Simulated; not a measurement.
# CH3B (triplet): one geometry, many settings

Aim: run CH3B (triplet) at one geometry under a spread of methods and options, and see what each costs and gives.

Program: an electronic-structure code, Gaussian basis. Level of theory: the settings change from run to run. These are calculated values, not measurements.

22 further runs of the same task are left out: 1 for a mislabelled method, 6 that didn't finish, 15 set aside as unsound or not needed.

## (1) The geometry

The geometry is a PBE0/def2-TZVP stationary point (not a proven minimum).

5 atoms, charge 0, spin multiplicity 3.

Atoms are counted from 1 here; the program's logs count them from 0.

Bond lengths: B1–C2 1.511 Å, B1–H3 1.194 Å, C2–H4 1.092 Å, C2–H5 1.087 Å. Angles: C2–B1–H3 128.3°, B1–C2–H4 123.5°, B1–C2–H5 123.0°, H4–C2–H5 113.6°.

Coordinates:

```xyz
5

B     0.0000   -0.1667    0.8218
C     0.0000    0.0690   -0.6707
H     0.0000    0.6438    1.6981
H     0.0000    1.0623   -1.1234
H     0.0000   -0.7400   -1.3974
```

## (2) BCCD(T) on ROHF/STO-3G

Contents of in.yaml:

```yaml
crystal:
  periodic: [false, false, false]
  atoms:
    - {symbol: B, position_ang: [0.000000, -0.166725, 0.821814]}
    - {symbol: C, position_ang: [0.000000, 0.069000, -0.670687]}
    - {symbol: H, position_ang: [0.000000, 0.643783, 1.698084]}
    - {symbol: H, position_ang: [0.000000, 1.062299, -1.123373]}
    - {symbol: H, position_ang: [0.000000, -0.740028, -1.397397]}
basis:
  gaussian: {orbitals: STO-3G}
magnetization: {spin_polarized: false, initial_magnetization: 2}
correlation: {method: bccd_t, electrons: outside_noble_gas, diis_vectors: 12}
```

On the command line:

```console
> dft run in.yaml --threads 1 --pin off --events-out ev --progress --plain --max-ram 2393MiB
```

The program printed, shortened:

```text
Functional definition: HF
  name "HF"
  cite "Fock, Z. Phys. 61, 126 (1930) doi:10.1007/BF01340294"
  parent pbe
[...]
167 factors; integrals over basis functions are off by at most 1.1e-4 eV
[...]
mean field -1724.51693747 eV, -63.3748285325 hartree, gradient 1.5e-6 eV, S^2 2.000000; 1 other end points of the search recorded, 0 dependent functions left out
determinant -1724.51693747 eV, -63.3748285325 hartree, with singles and doubles -1726.93682149 eV, -63.4637576298 hartree
determinant -1721.23267153 eV, -63.2541339855 hartree, with singles and doubles -1723.78986452 eV, -63.3481090945 hartree
2 core orbitals not correlated: weight in the atoms' cores, before any rotation towards them, 1.000 or more for the frozen orbitals, at most 0.000 for the correlated occupied ones
reference -1724.51693747 eV, -63.3748285325 hartree; 6, 4 occupied and 5, 7 virtual orbitals, 167 factors
second order -1.65436993 eV of doubles, -0.03107726 eV of singles
cycle   1  -2.41861261 eV  change    1.3e-3 eV  update   4.2e-3
[...]
cycle   7  -2.41596609 eV  change    2.9e-6 eV  update   4.8e-6
perturbative correction -0.02231927 eV, -0.0008202179 hartree
Total energy: -1726.95522283 eV, -63.4644338667 hartree
```

It took 1.4 s on 1 thread of AMD EPYC, shared host.

From the report: correlation -2.4383 eV; largest double amplitude 0.05.

## (3) HF/cc-pVDZ

Changes to in.yaml since step 2:

```diff
@@ -9,4 +9,6 @@
 basis:
-  gaussian: {orbitals: STO-3G}
+  gaussian: {orbitals: cc-pVDZ}
 magnetization: {spin_polarized: false, initial_magnetization: 2}
-correlation: {method: bccd_t, electrons: outside_noble_gas, diis_vectors: 12}
+hamiltonian: {xc: hf}
+accuracy: high
+output: {forces: true, orbitals: {seedname: orbitals}}
```

The command is unchanged.

The program printed, shortened:

```text
Functional definition: HF
  name "HF"
  cite "Fock, Z. Phys. 61, 126 (1930) doi:10.1007/BF01340294"
  parent pbe
[...]
950 factors; integrals over basis functions are off by at most 3.0e-9 eV
[...]
mean field -1746.69745052 eV, -64.1899473526 hartree, gradient 1.4e-8 eV, S^2 2.000000; 0 other end points of the search recorded, 0 dependent functions left out
[...]
reference -1746.69745052 eV, -64.1899473526 hartree; 8, 6 occupied and 35, 37 virtual orbitals, 950 factors
Total energy: -1746.69745052 eV, -64.1899473526 hartree
Atom 0 at     0.000000    -0.166725     0.821814 Å, force     0.000000    -0.273090     0.366641 eV/Å
Atom 1 at     0.000000     0.069000    -0.670687 Å, force    -0.000000     0.204039    -0.547214 eV/Å
Atom 2 at     0.000000     0.643783     1.698084 Å, force    -0.000000     0.132955     0.017167 eV/Å
Atom 3 at     0.000000     1.062299    -1.123373 Å, force     0.000000    -0.096772     0.075476 eV/Å
Atom 4 at     0.000000    -0.740028    -1.397397 Å, force     0.000000     0.032868     0.087930 eV/Å
Dipole moment:    -0.000000     0.115428    -0.273936 e Å
```

Wall time 2.6 s (1 thread of AMD EPYC, shared host).

## (4) HF/def2-mTZVP

Changes to in.yaml since step 3:

```diff
@@ -9,6 +9,6 @@
 basis:
-  gaussian: {orbitals: cc-pVDZ}
+  gaussian: {orbitals: def2-mTZVP}
 magnetization: {spin_polarized: false, initial_magnetization: 2}
 hamiltonian: {xc: hf}
-accuracy: high
-output: {forces: true, orbitals: {seedname: orbitals}}
+scf: {lower_state_search: off}
+output: {orbitals: {seedname: orbitals}}
```

Launched as before.

The program printed:

```text
Functional definition: HF
  name "HF"
  cite "Fock, Z. Phys. 61, 126 (1930) doi:10.1007/BF01340294"
  parent pbe
  exchange = exact_x
  correlation = 0
these checks for a lower state are left out or cut short: stability, starts, cluster_reference, orbital_swaps, neighbouring_geometries, increment
461 factors; integrals over basis functions are off by at most 1.2e-3 eV
mean field evaluation 1: about -1745.6481 eV, gradient 1.6e1 eV
mean field evaluation 2: about -1745.6503 eV, gradient 1.6e1 eV
mean field evaluation 4: about -1746.9597 eV, gradient 1.7e0 eV
mean field evaluation 8: about -1746.9721 eV, gradient 6.3e-4 eV
mean field -1746.97208136 eV, -64.2000398496 hartree, gradient 3.4e-6 eV, S^2 2.000000; 0 other end points of the search recorded, 0 dependent functions left out
reference -1746.97208136 eV, -64.2000398496 hartree; 8, 6 occupied and 39, 41 virtual orbitals, 461 factors
Total energy: -1746.97208136 eV, -64.2000398496 hartree
Checks for a lower state left out: stability, starts, cluster_reference, orbital_swaps, neighbouring_geometries, increment
```

Run time: 1 s. Hardware: 1 thread of AMD EPYC, shared host.

## (5) CCSD(T) on ROHF/6-31++G**

Changes to in.yaml since step 4:

```diff
@@ -9,6 +9,5 @@
 basis:
-  gaussian: {orbitals: def2-mTZVP}
+  gaussian: {orbitals: "6-31++G**", fitting: {mean_field: def2-universal-jkfit}}
 magnetization: {spin_polarized: false, initial_magnetization: 2}
-hamiltonian: {xc: hf}
-scf: {lower_state_search: off}
-output: {orbitals: {seedname: orbitals}}
+hamiltonian: {pseudopotentials: {relativity: scalar}}
+correlation: {method: ccsd_t, electrons: all}
```

The command is unchanged.

The program printed, shortened:

```text
Functional definition: HF
  name "HF"
  cite "Fock, Z. Phys. 61, 126 (1930) doi:10.1007/BF01340294"
  parent pbe
[...]
204 factors; integrals over basis functions are off by at most 2.5e-1 eV
[...]
mean field -1747.27791430 eV, -64.2112790030 hartree, gradient 1.3e-6 eV, S^2 2.000000; 1 other end points of the search recorded, 0 dependent functions left out
determinant -1747.27791430 eV, -64.2112790030 hartree, with singles and doubles -1753.32479926 eV, -64.4334979267 hartree
determinant -1744.42579289 eV, -64.1064654745 hartree, with singles and doubles -1750.65390178 eV, -64.3353442546 hartree
reference -1747.27791430 eV, -64.2112790030 hartree; 8, 6 occupied and 48, 50 virtual orbitals, 204 factors
second order -5.18863231 eV of doubles, -0.05628233 eV of singles
cycle   1  -6.03078764 eV  change   -3.9e-1 eV  update   1.8e-2
[...]
cycle   8  -6.04632884 eV  change    2.9e-7 eV  update   9.7e-6
perturbative correction -0.14645496 eV, -0.0053821204 hartree
Total energy: -1753.47069810 eV, -64.4388596102 hartree
Relativity: scalar
```

It took 8.5 s on 1 thread of AMD EPYC, shared host.

From the report: correlation -6.1928 eV; T1 0.013; largest double amplitude 0.02.

## (6) CCSDT/6-31G

Changes to in.yaml since step 5:

```diff
@@ -9,5 +9,5 @@
 basis:
-  gaussian: {orbitals: "6-31++G**", fitting: {mean_field: def2-universal-jkfit}}
+  gaussian: {orbitals: 6-31G, fitting: {mean_field: def2-universal-jkfit}}
 magnetization: {spin_polarized: false, initial_magnetization: 2}
-hamiltonian: {pseudopotentials: {relativity: scalar}}
-correlation: {method: ccsd_t, electrons: all}
+hamiltonian: {xc: {name: r2SCAN}}
+correlation: {method: ccsdt, electrons: all}
```

The command is unchanged.

The program printed, shortened:

```text
Functional definition: r2SCAN
  name "r2SCAN"
  cite "Furness, Kaplan, Ning, Perdew & Sun, J. Phys. Chem. Lett. 11, 8208 (2020) doi:10.1021/acs.jpclett.0c02405"
  cite "Furness, Kaplan, Ning, Perdew & Sun, J. Phys. Chem. Lett. 11, 9248 (2020) doi:10.1021/acs.jpclett.0c03077"
  parent r2scan
[...]
204 factors; integrals over basis functions are off by at most 4.9e-2 eV
[...]
mean field -1756.48348686 eV, -64.5495775547 hartree, gradient 6.3e-6 eV, S^2 2.000000; 0 other end points of the search recorded, 0 dependent functions left out
[...]
reference -1745.80265695 eV, -64.1570642955 hartree; 8, 6 occupied and 16, 18 virtual orbitals, 204 factors
second order -3.05536947 eV of doubles, -0.13095977 eV of singles
cycle   1  -3.61406485 eV  change   -4.3e-1 eV  update   5.2e-2
[...]
cycle  14  -3.89852242 eV  change    1.7e-7 eV  update   4.9e-7
Total energy: -1749.70117938 eV, -64.3003323520 hartree
```

It took 11 s on 1 thread of AMD EPYC, shared host.

From the report: correlation -3.8985 eV; T1 0.012; largest double amplitude 0.03. The orbitals are Kohn-Sham ones, so correlation energy and T1 don't compare with those on Hartree-Fock orbitals.

## (7) CCSDT on UHF/6-31G

Changes to in.yaml since step 6:

```diff
@@ -9,5 +9,4 @@
 basis:
-  gaussian: {orbitals: 6-31G, fitting: {mean_field: def2-universal-jkfit}}
-magnetization: {spin_polarized: false, initial_magnetization: 2}
-hamiltonian: {xc: {name: r2SCAN}}
-correlation: {method: ccsdt, electrons: all}
+  gaussian: {orbitals: 6-31G}
+magnetization: {spin_polarized: true, initial_magnetization: 2}
+correlation: {method: ccsdt, electrons: outside_noble_gas}
```

Same command.

The program printed, shortened:

```text
Functional definition: HF
  name "HF"
  cite "Fock, Z. Phys. 61, 126 (1930) doi:10.1007/BF01340294"
  parent pbe
[...]
560 factors; integrals over basis functions are off by at most 2.1e-7 eV
[...]
mean field -1745.98740067 eV, -64.1638535020 hartree, gradient 8.9e-6 eV, S^2 2.005575; 2 other end points of the search recorded, 0 dependent functions left out
determinant -1745.98740067 eV, -64.1638535020 hartree, with singles and doubles -1749.55923637 eV, -64.2951160428 hartree
determinant -1743.25289451 eV, -64.0633622540 hartree, with singles and doubles -1746.85594651 eV, -64.1957719728 hartree
2 core orbitals not correlated: weight in the atoms' cores, before any rotation towards them, 1.000 or more for the frozen orbitals, at most 0.000 for the correlated occupied ones
reference -1745.98740067 eV, -64.1638535020 hartree; 6, 4 occupied and 16, 18 virtual orbitals, 560 factors
second order -2.88533911 eV of doubles, -0.00000000 eV of singles
cycle   1  -3.35134701 eV  change   -4.7e-1 eV  update   5.6e-2
[...]
cycle  14  -3.65134264 eV  change    5.2e-7 eV  update   5.1e-7
Total energy: -1749.63874331 eV, -64.2980378688 hartree
```

Wall time 6.5 s (1 thread of AMD EPYC, shared host).

From the report: ⟨S²⟩ of the determinant 2.006 (pure triplet: 2.00); correlation -3.6513 eV; T1 0.012; largest double amplitude 0.03.

## (8) CASSCF(6,4)/6-31G*

Changes to in.yaml since step 7:

```diff
@@ -9,4 +9,4 @@
 basis:
-  gaussian: {orbitals: 6-31G}
-magnetization: {spin_polarized: true, initial_magnetization: 2}
-correlation: {method: ccsdt, electrons: outside_noble_gas}
+  gaussian: {orbitals: "6-31G*"}
+magnetization: {spin_polarized: false, initial_magnetization: 2}
+correlation: {active_space: {window: {electrons: 6, orbitals: 4}}}
```

Launched as before.

The program printed:

```text
Functional definition: HF
  name "HF"
  cite "Fock, Z. Phys. 61, 126 (1930) doi:10.1007/BF01340294"
  parent pbe
  exchange = exact_x
  correlation = 0
380 factors; integrals over basis functions are off by at most 1.3e-3 eV
mean field evaluation 1: about -1745.3858 eV, gradient 1.4e1 eV
mean field evaluation 2: about -1745.3871 eV, gradient 1.4e1 eV
mean field evaluation 4: about -1746.4922 eV, gradient 7.7e-1 eV
mean field evaluation 8: about -1746.4949 eV, gradient 4.3e-4 eV
mean field -1746.49494686 eV, -64.1825054805 hartree, gradient 2.6e-6 eV, S^2 2.000000; 0 other end points of the search recorded, 0 dependent functions left out
reference -1746.49494686 eV, -64.1825054805 hartree; 8, 6 occupied and 28, 30 virtual orbitals, 380 factors
state -1746.49494686 eV, -64.1825054805 hartree
Total energy: -1746.49494686 eV, -64.1825054805 hartree
```

Wall time 1.6 s (1 thread of AMD EPYC, shared host).

From the report: 16 determinants; active occupations 2.00, 2.00, 1.00, 1.00. With so small a space the active step adds no correlation: the energy is the mean field's.

## (9) HF/def2-SVP

Changes to in.yaml since step 8:

```diff
@@ -9,4 +9,5 @@
 basis:
-  gaussian: {orbitals: "6-31G*"}
-magnetization: {spin_polarized: false, initial_magnetization: 2}
-correlation: {active_space: {window: {electrons: 6, orbitals: 4}}}
+  gaussian: {orbitals: def2-SVP}
+magnetization: {spin_polarized: true, initial_magnetization: 2}
+hamiltonian: {xc: hf}
+output: {orbitals: {seedname: orbitals}}
```

Same command.

The program printed:

```text
Functional definition: HF
  name "HF"
  cite "Fock, Z. Phys. 61, 126 (1930) doi:10.1007/BF01340294"
  parent pbe
  exchange = exact_x
  correlation = 0
447 factors; integrals over basis functions are off by at most 1.6e-3 eV
mean field evaluation 1: about -1744.0941 eV, gradient 1.1e1 eV
mean field evaluation 2: about -1744.0951 eV, gradient 1.1e1 eV
mean field evaluation 4: about -1745.3133 eV, gradient 1.3e0 eV
mean field evaluation 8: about -1745.3372 eV, gradient 7.8e-4 eV
mean field -1745.33724301 eV, -64.1399606487 hartree, gradient 1.9e-5 eV, S^2 2.006405; 0 other end points of the search recorded, 0 dependent functions left out
reference -1745.33724301 eV, -64.1399606487 hartree; 8, 6 occupied and 35, 37 virtual orbitals, 447 factors
Total energy: -1745.33724301 eV, -64.1399606487 hartree
```

It took 1.6 s on 1 thread of AMD EPYC, shared host.

From the report: ⟨S²⟩ of the determinant 2.006 (pure triplet: 2.00).

## (10) CCSD(T)/cc-pVDZ

Changes to in.yaml since step 9:

```diff
@@ -9,5 +9,6 @@
 basis:
-  gaussian: {orbitals: def2-SVP}
+  gaussian: {orbitals: cc-pVDZ}
 magnetization: {spin_polarized: true, initial_magnetization: 2}
-hamiltonian: {xc: hf}
-output: {orbitals: {seedname: orbitals}}
+hamiltonian: {xc: {name: PBE0}, pseudopotentials: {relativity: scalar}}
+correlation: {method: ccsd_t, electrons: outside_noble_gas}
+accuracy: high
```

The command is unchanged.

The program printed, shortened:

```text
Functional definition: PBE0
  name "PBE0"
  cite "Adamo & Barone, J. Chem. Phys. 110, 6158 (1999) doi:10.1063/1.478522"
  cite "Perdew, Burke & Ernzerhof, Phys. Rev. Lett. 77, 3865 (1996) doi:10.1103/PhysRevLett.77.3865"
  parent pbe
[...]
949 factors; integrals over basis functions are off by at most 3.3e-9 eV
[...]
mean field -1756.32381026 eV, -64.5437095479 hartree, gradient 4.7e-8 eV, S^2 2.003173; 0 other end points of the search recorded, 0 dependent functions left out
2 core orbitals not correlated: weight in the atoms' cores, before any rotation towards them, 1.000 or more for the frozen orbitals, at most 0.000 for the correlated occupied ones
reference -1747.15131035 eV, -64.2066263938 hartree; 6, 4 occupied and 35, 37 virtual orbitals, 949 factors
second order -4.93124458 eV of doubles, -0.11895282 eV of singles
cycle   1  -5.62048802 eV  change   -5.7e-1 eV  update   4.8e-2
[...]
cycle  22  -5.81710085 eV  change  -3.5e-10 eV  update  9.1e-10
perturbative correction -0.13972572 eV, -0.0051348256 hartree
Total energy: -1753.10813692 eV, -64.4255357326 hartree
Relativity: scalar
```

It took 12 s on 1 thread of AMD EPYC, shared host.

From the report: ⟨S²⟩ of the determinant 2.003 (pure triplet: 2.00); correlation -5.9568 eV; T1 0.011; largest double amplitude 0.02. The orbitals are Kohn-Sham ones, so correlation energy and T1 don't compare with those on Hartree-Fock orbitals.

## (11) The runs in one table

Where basis and cores are those of an earlier UCCSDT(Q)/cc-pVDZ run (-1752.6021 eV), and the state is the same kind, the miss against it is given.

```csv
level,correlated,functions,energy (eV),from UCCSDT(Q) (meV),time
BCCD(T) on ROHF/STO-3G,outside noble gas,13,-1726.9552,,1.4 s
HF/cc-pVDZ,,43,-1746.6975,5904.6,2.6 s
HF/def2-mTZVP,,47,-1746.9721,,1 s
CCSD(T) on ROHF/6-31++G** (relativity set),all,56,-1753.4707,,8.5 s
CCSDT/6-31G (on r2SCAN orbitals),all,24,-1749.7012,,11 s
CCSDT on UHF/6-31G,outside noble gas,24,-1749.6387,,6.5 s
"CASSCF(6,4)/6-31G*",,36,-1746.4949,,1.6 s
HF/def2-SVP,,43,-1745.3372,,1.6 s
"CCSD(T)/cc-pVDZ (on PBE0 orbitals, relativity set)",outside noble gas,43,-1753.1081,,12 s
```

## (12) Summary of results

| quantity | value |
| --- | --- |
| runs | 9 |
| quickest | HF/def2-mTZVP, 1 s |
| slowest | CCSD(T)/cc-pVDZ (on PBE0 orbitals, relativity set), 12 s |

Total energies in different bases, with other cores or another treatment of relativity can't be set against each other. CCSD(T)/cc-pVDZ (on PBE0 orbitals, relativity set) took 12 times as long as HF/def2-mTZVP; the jobs differ in more than the method. Hartree-Fock, CASSCF and CASCI lack dynamic correlation by design.
